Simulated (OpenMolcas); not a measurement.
**N12/aug-pcseg-1 run of C3H6 (propene)**

What is the vertical ionisation energy of C3H6 (propene) at N12/aug-pcseg-1? 

The results are computed with OpenMolcas 26.06.

**Measured values to compare with.**

NIST CCCBDB quotes, for the gas: dipole moment 0.36 D.

How close the calculation comes is told below.

## Step 1: The structure to begin with

The species is C3H6 (9 atoms), meant as a singlet with charge 0. As SMILES, `C=CC`. The coordinates come from a PBE0-D4/def2-TZVP relaxation.

Bond lengths: C1–C2 1.325 Å, C2–C3 1.490 Å, C1–H4 1.086 Å, C1–H5 1.084 Å, C2–H6 1.088 Å, C3–H7 1.095 Å, C3–H8 1.095 Å, C3–H9 1.092 Å. Some angles: C1–C2–C3 125.1°, C1–C2–H6 118.7°, C3–C2–H6 116.2°, C2–C1–H4 121.4°, C2–C1–H5 121.6°, C2–C3–H7 111.0°, C2–C3–H8 111.0°, C2–C3–H9 111.5°, H4–C1–H5 117.0°, H7–C3–H8 106.6°.

## Step 2: The energy at N12/aug-pcseg-1

File input.xyz:

```xyz
9

C     -1.129400     0.554100    -0.580200
C      0.157600     0.266300    -0.447400
C      0.744900    -0.543600     0.656400
H     -1.864800     0.202700     0.137400
H     -1.495500     1.149800    -1.408200
H      0.857000     0.641500    -1.192300
H      1.261600    -1.425300     0.264300
H      1.490400     0.033400     1.212800
H     -0.021900    -0.879100     1.357300
```

File job.input:

```
&GATEWAY
  BasLib = $CurrDir
  Coord = input.xyz
  Basis = aug-pcseg-1
  Group = NoSym

&SEWARD

&SCF
  KSDFT = 2
  1.0 GGA_X_N12
  1.0 GGA_C_N12
  PrOrbitals = 1 1
```

The basis set aug-pcseg-1 is read from a file made from the Basis Set Exchange's data (not shown).

Started as:

```
$ export MOLCAS_MEM=1860
$ pymolcas job.input > job.log
```

What it wrote:

```text
--- Start Module: gateway ---
[...]
--- Stop Module: gateway /rc=_RC_ALL_IS_WELL_ ---
--- Start Module: seward ---
[...]
      Basis functions          123
--- Stop Module: seward /rc=_RC_ALL_IS_WELL_ ---
[...]
--- Start Module: scf ---
[...]
       Convergence after  14 Iterations
[...]
::    Total KS-DFT energy                            -117.8623729179
[...]
      Total spin, S                                     0.0000000000
[...]
      Total electronic charge=   24.000000
      Total            charge=   -0.000000
[...]
      Dipole Moment (debye):
      Origin of the operator (angstrom)=   -0.0593    0.0724   -0.0970
                   X=  3.5754E-01               Y= -1.6774E-01               Z=  1.7197E-01           Total=  4.3075E-01
      Quadrupole Moment (debye*angstrom):
[...]
--- Stop Module: scf /rc=_RC_ALL_IS_WELL_ ---
[...]
```

Run time: 30 s. Hardware: 1 thread of Arm Neoverse V1, shared host; peak memory 0.8 GiB.

## Step 3: The doublet cation, same level

input.xyz is that of step 2.

File job.input:

```
&GATEWAY
  BASLIB = $CurrDir
  COORD = input.xyz
  BASIS = aug-pcseg-1
  GROUP = NoSym

&SEWARD

&SCF
  UHF
  CHARGE = 1
  SPIN = 2
  KSDFT = 2
  1.0 GGA_X_N12
  1.0 GGA_C_N12
  PRORBITALS = 1 1
```

The basis set aug-pcseg-1 is read from a file made from the Basis Set Exchange's data (not shown).

Started as:

```
$ export MOLCAS_MEM=1860
$ pymolcas job.input > job.log
```

What it wrote:

```text
--- Start Module: gateway ---
[...]
--- Stop Module: gateway /rc=_RC_ALL_IS_WELL_ ---
--- Start Module: seward ---
[...]
      Basis functions          123
--- Stop Module: seward /rc=_RC_ALL_IS_WELL_ ---
[...]
--- Start Module: scf ---
[...]
       Convergence after  17 Iterations
[...]
::    Total KS-DFT energy                            -117.5118123821
[...]
      Total spin, S                                     0.5010580138
[...]
      Total electronic charge=   23.000000
      Total            charge=    1.000000
[...]
      Dipole Moment (debye):
      Origin of the operator (angstrom)=   -0.0593    0.0724   -0.0970
                   X= -4.2958E-01               Y=  3.9546E-01               Z= -5.0458E-01           Total=  7.7171E-01
      Center of Charge (angstrom)
[...]
--- Stop Module: scf /rc=_RC_ALL_IS_WELL_ ---
[...]
```

It took 47 s on 1 thread of Arm Neoverse V1, shared host; peak memory 0.8 GiB.

## Step 4: Results

Level: N12/aug-pcseg-1.

```
                                          quantity          value
                        singlet C3H6: total energy  -117.86237 Eh
                       singlet C3H6: dipole moment         0.43 D
                         singlet C3H6: HOMO energy       -6.06 eV
                         singlet C3H6: LUMO energy       -0.88 eV
                       singlet C3H6: HOMO–LUMO gap        5.18 eV
                      doublet cation: total energy  -117.51181 Eh
doublet cation: HOMO energy (highest over α and β)      -14.40 eV
 doublet cation: LUMO energy (lowest over α and β)      -12.92 eV
                              doublet cation: ⟨S²⟩          0.752
vertical ionisation energy (to the doublet cation)       9.539 eV
```

**Reading.** This program's gradients are faulty for this kind of reference, so any forces in the log (doublet cation) can't be trusted; the energy can. The vertical ionisation energy comes to 9.54 eV (920 kJ/mol). The negative HOMO energy of the first species, 6.06 eV, lies 3.47 eV below that difference. At N12/aug-pcseg-1: Experiment gives 0.36 D for the dipole moment (NIST CCCBDB), so the computed value is 0.07 D (20 %) too high.
